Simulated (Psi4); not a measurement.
# C4H8 (cis-2-butene): CAM-B3LYP/6-31G(d) (spherical functions)

Aim: the vertical ionisation energy of C4H8 (cis-2-butene) at CAM-B3LYP/6-31G* (spherical functions), from 2 runs. 

The calculation is run with Psi4 1.11.

1 further run of the same task is left out (set aside as unsound or not needed). Runs told in other sessions of the task aren't counted.

**Measured values to compare with.**

NIST CCCBDB quotes, for the gas: dipole moment 0.26 D.

How close the calculation comes is told below.

### Step 1. The structure to begin with

C4H8 has 12 atoms, charge 0, and is taken as a singlet. SMILES: `C/C=C\C`. Geometry: relaxed at PBE0-D4/def2-TZVP.

Bond lengths: C1–C2 1.491 Å, C2–C3 1.330 Å, C3–C4 1.491 Å, C1–H5 1.095 Å, C1–H6 1.095 Å, C1–H7 1.090 Å, C2–H8 1.088 Å, C3–H9 1.088 Å, C4–H10 1.095 Å, C4–H11 1.090 Å, C4–H12 1.095 Å. Some angles: C1–C2–C3 127.6°, C2–C3–C4 127.6°, C1–C2–H8 115.2°, C3–C2–H8 117.2°, C2–C1–H5 110.7°, C2–C1–H6 110.7°, C2–C1–H7 112.9°, C2–C3–H9 117.2°, C4–C3–H9 115.2°, C3–C4–H10 110.7°.

### Step 2. Energy and forces at CAM-B3LYP/6-31G(d) (spherical functions)

File job.inp:

```
memory 2200 MB

molecule {
  C
  C 1 1.491
  C 2 1.330213 1 127.60258
  C 3 1.490997 2 127.60539 1 -0.00738
  H 1 1.094813 2 110.72591 3 120.93134
  H 1 1.094802 5 106.49782 2 -120.44337
  H 1 1.089991 6 107.84562 5 115.54079
  H 2 1.08789 3 117.15469 4 179.97503
  H 3 1.087896 2 117.15483 8 0.01512
  H 4 1.094844 3 110.72179 9 58.95543
  H 4 1.090038 10 107.84637 3 -124.01366
  H 4 1.094829 11 107.8486 10 114.65285
  symmetry c1
  no_reorient
  no_com
}

set reference rks
set puream true
set e_convergence 1e-09
set d_convergence 1e-08
set scf_type pk
set dft_radial_points 99
set dft_spherical_points 590

e, wfn = gradient('cam-b3lyp/6-31G*', return_wfn=True)
oeprop(wfn, 'LOWDIN_CHARGES', 'QUADRUPOLE', 'MULLIKEN_CHARGES', title='CAM-B3LYP')
print_variables()
```

Command:

```bash
$ psi4 -i job.inp -o job.out -n 1
```

job.out:

```text
[...]
  Running in c1 symmetry.
[...]
  Nuclear repulsion =  117.996742388638680
[...]
  Multiplicity = 1
[...]
  Nalpha       = 16
  Nbeta        = 16
[...]
    Number of basis functions: 72
[...]
   @RKS iter   1:  -156.88358463129896   -5.24452e-01   8.88594e-03 DIIS/ADIIS
[...]
   @RKS iter  11:  -157.11474702713116   -5.11591e-13   8.09330e-10 DIIS
[...]
    Orbital Energies [Eh]
    ---------------------
    Doubly Occupied:
       1A    -10.242440     2A    -10.241650     3A    -10.238256
       4A    -10.238230     5A     -0.873957     6A     -0.798489
       7A     -0.727045     8A     -0.591178     9A     -0.544401
      10A     -0.480509    11A     -0.475680    12A     -0.462217
      13A     -0.444084    14A     -0.420120    15A     -0.388088
      16A     -0.291846
[...]
  @RKS Final Energy:  -157.11474702713116
   => Energetics <=
    Nuclear Repulsion Energy =            117.9967423886386797
    One-Electron Energy =                -443.3184050557178466
    Two-Electron Energy =                 185.8541363228825105
    DFT Exchange-Correlation Energy =     -17.6472206829344991
    Empirical Dispersion Energy =           0.0000000000000000
    VV10 Nonlocal Energy =                  0.0000000000000000
    Total Energy =                       -157.1147470271311590
[...]
  -Total Gradient:
     Atom            X                  Y                   Z
    ------   -----------------  -----------------  -----------------
       1       -0.000016134647    -0.001180636461     0.003494287345
       2        0.000006441828    -0.001062430606    -0.003286066350
       3        0.000038190363    -0.002908171032    -0.001878343060
       4       -0.000005972038     0.003694805399    -0.000230051722
       5        0.001055572651    -0.000420500919     0.000749856149
       6       -0.001053880751    -0.000422658553     0.000750555520
       7        0.000003420903     0.001037985731     0.000726941885
       8       -0.000000771473    -0.001160686846     0.000039059597
       9       -0.000020460511     0.000331961224    -0.001108923107
      10        0.001034801167     0.000824546363    -0.000205773431
      11       -0.000001027748     0.000435861756     0.001157388480
      12       -0.001040192745     0.000829466842    -0.000209526351
[...]
 Multipole Moments:
 ------------------------------------------------------------------------------------
     Multipole            Electronic (a.u.)      Nuclear  (a.u.)        Total (a.u.)
 ------------------------------------------------------------------------------------
 L = 1.  Multiply by 2.5417464519 to convert [e a0] to [Debye]
 Dipole X            :          0.0007468           -0.0010805           -0.0003337
 Dipole Y            :          1.0680171           -1.1084083           -0.0403912
 Dipole Z            :          1.3866016           -1.4390428           -0.0524412
 Magnitude           :                                                    0.0661939
 L = 2.  Multiply by 1.3450342976 to convert [e a0^2] to [Debye ang]
 Quadrupole XX       :        -31.4945360           10.9920135          -20.5025225
 Quadrupole XY       :         -0.0067674            0.0064413           -0.0003261
[...]
  Mulliken Charges: (a.u.)
   Center  Symbol    Alpha    Beta     Spin     Total
       1     C     3.24372  3.24372  0.00000 -0.48745
       2     C     3.04730  3.04730  0.00000 -0.09460
       3     C     3.04730  3.04730  0.00000 -0.09459
       4     C     3.24372  3.24372  0.00000 -0.48744
       5     H     0.42257  0.42257  0.00000  0.15486
       6     H     0.42260  0.42260  0.00000  0.15481
       7     H     0.42426  0.42426  0.00000  0.15147
       8     H     0.43955  0.43955  0.00000  0.12091
       9     H     0.43955  0.43955  0.00000  0.12090
      10     H     0.42258  0.42258  0.00000  0.15484
      11     H     0.42427  0.42427  0.00000  0.15146
[...]
```

Run time: 19 s. Hardware: 1 thread of AMD EPYC 9R45 (Zen 5), shared host; peak memory 1.5 GiB.

### Step 3. The doublet cation, same level

File c4h8.py:

```python
import psi4

psi4.set_memory('2200 MB')
psi4.set_num_threads(1)
psi4.set_output_file('run.log', False)

molecule = psi4.geometry("""
1 2
C
C 1 1.491
C 2 1.330213 1 127.60258
C 3 1.490997 2 127.60539 1 -0.00738
H 1 1.094813 2 110.72591 3 120.93134
H 1 1.094802 5 106.49782 2 -120.44337
H 1 1.089991 6 107.84562 5 115.54079
H 2 1.08789 3 117.15469 4 179.97503
H 3 1.087896 2 117.15483 8 0.01512
H 4 1.094844 3 110.72179 9 58.95543
H 4 1.090038 10 107.84637 3 -124.01366
H 4 1.094829 11 107.8486 10 114.65285
units angstrom
symmetry c1
""")

options = {'basis': '6-31G*', 'reference': 'uks', 'puream': True, 'e_convergence': 1e-09, 'd_convergence': 1e-08, 'scf_type': 'pk', 'dft_radial_points': 99, 'dft_spherical_points': 590, 'maxiter': 100}
psi4.set_options(options)

E, wfn = psi4.gradient("cam-b3lyp", molecule=molecule, return_wfn=True)
psi4.oeprop(wfn, "MULLIKEN_CHARGES", "QUADRUPOLE", "LOWDIN_CHARGES", title="CAM-B3LYP")
print('gradient / Eh bohr^-1')
print(E.np.round(6))
print(f'energy = {wfn.energy():.10f} Eh')
for k, v in sorted(psi4.core.scalar_variables().items()):
    print(f'{k:45s} {v:18.10f}')
```

Command:

```bash
$ python c4h8.py
```

run.log, cut to the lines that bear on the results:

```text
[...]
  Running in c1 symmetry.
[...]
  Nuclear repulsion =  117.996742388638680
[...]
  Multiplicity = 2
[...]
  Nalpha       = 16
  Nbeta        = 15
[...]
    Number of basis functions: 72
[...]
   @UKS iter   1:  -156.66711021950823   -3.07978e-01   6.51641e-03 DIIS/ADIIS
[...]
   @UKS iter  12:  -156.78463775216977   -1.56319e-12   4.21994e-09 DIIS
[...]
   @S^2 Observed:                7.519513142E-01
[...]
  @UKS Final Energy:  -156.78463775216977
   => Energetics <=
    Nuclear Repulsion Energy =            117.9967423886386797
    One-Electron Energy =                -435.3060584714100401
    Two-Electron Energy =                 177.9779932999357754
    DFT Exchange-Correlation Energy =     -17.4533149693341763
    Empirical Dispersion Energy =           0.0000000000000000
    VV10 Nonlocal Energy =                  0.0000000000000000
    Total Energy =                       -156.7846377521697718
  UHF NO Occupations:
  HONO-2 :   14  A 1.9997613
  HONO-1 :   15  A 1.9997546
[...]
  -Total Gradient:
     Atom            X                  Y                   Z
    ------   -----------------  -----------------  -----------------
       1       -0.000102858382     0.017422151625    -0.014551331626
       2        0.000017947085    -0.076163189075     0.074177395671
       3        0.000052872994     0.091165184955    -0.054710179297
       4       -0.000034192620    -0.018501773638     0.013149776337
       5        0.001927002345    -0.006328616148    -0.001302577187
       6       -0.001872464616    -0.006341366468    -0.001306646319
       7        0.000022080844    -0.000191585137     0.000239728044
       8       -0.000002251166    -0.001815404581    -0.000708570669
       9       -0.000018808842    -0.000223771707    -0.001932307860
      10        0.001887624977     0.000345911058    -0.006448709885
      11        0.000001200868     0.000278712260    -0.000156184512
      12       -0.001878166536     0.000353377185    -0.006450874205
[...]
```

On the terminal:

```text
gradient / Eh bohr^-1
[[-1.0300e-04  1.7422e-02 -1.4551e-02]
 [ 1.8000e-05 -7.6163e-02  7.4177e-02]
 [ 5.3000e-05  9.1165e-02 -5.4710e-02]
 [-3.4000e-05 -1.8502e-02  1.3150e-02]
 [ 1.9270e-03 -6.3290e-03 -1.3030e-03]
 [-1.8720e-03 -6.3410e-03 -1.3070e-03]
 [ 2.2000e-05 -1.9200e-04  2.4000e-04]
 [-2.0000e-06 -1.8150e-03 -7.0900e-04]
 [-1.9000e-05 -2.2400e-04 -1.9320e-03]
 [ 1.8880e-03  3.4600e-04 -6.4490e-03]
 [ 1.0000e-06  2.7900e-04 -1.5600e-04]
 [-1.8780e-03  3.5300e-04 -6.4510e-03]]
energy = -156.7846377522 Eh
CURRENT ENERGY                                   -156.7846377522
CURRENT REFERENCE ENERGY                         -156.7846377522
DD SOLVATION ENERGY                                 0.0000000000
DFT FUNCTIONAL TOTAL ENERGY                      -156.7846377522
DFT TOTAL ENERGY                                 -156.7846377522
DFT VV10 ENERGY                                     0.0000000000
DFT XC ENERGY                                     -17.4533149693
GRID ELECTRONS ALPHA                               16.0000010258
GRID ELECTRONS BETA                                15.0000010719
GRID ELECTRONS TOTAL                               31.0000020976
NUCLEAR REPULSION ENERGY                          117.9967423886
ONE-ELECTRON ENERGY                              -435.3060584714
PCM POLARIZATION ENERGY                             0.0000000000
PE ENERGY                                           0.0000000000
SCF ITERATION ENERGY                             -156.7846377522
SCF ITERATIONS                                     12.0000000000
SCF TOTAL ENERGY                                 -156.7846377522
TWO-ELECTRON ENERGY                               177.9779932999
XC GRID RADIAL POINTS                              99.0000000000
XC GRID SPHERICAL POINTS                          590.0000000000
XC GRID TOTAL POINTS                           655362.0000000000
```

It took 29 s on 1 thread of AMD EPYC 9R45 (Zen 5), shared host; peak memory 1.5 GiB.

### Step 4. Summary of results

At CAM-B3LYP/6-31G* (spherical functions):

```
                                          quantity          value
                        singlet C4H8: total energy  -157.11475 Eh
                       singlet C4H8: dipole moment         0.17 D
                         singlet C4H8: HOMO energy       -7.94 eV
                         singlet C4H8: LUMO energy        2.54 eV
                       singlet C4H8: HOMO–LUMO gap       10.48 eV
            singlet C4H8: largest force on an atom     0.190 eV/Å
                      doublet cation: total energy  -156.78464 Eh
doublet cation: HOMO energy (highest over α and β)      -15.96 eV
 doublet cation: LUMO energy (lowest over α and β)      -10.02 eV
                              doublet cation: ⟨S²⟩          0.752
          doublet cation: largest force on an atom     5.467 eV/Å
vertical ionisation energy (to the doublet cation)       8.983 eV
```

What this shows: Removing an electron at fixed nuclei costs 8.98 eV (207 kcal/mol). The negative HOMO energy of the first species, 7.94 eV, lies 1.04 eV below that difference. At CAM-B3LYP/6-31G*: The measured dipole moment is 0.26 D (NIST CCCBDB); the computed value is 0.09 D (35 %) too low.
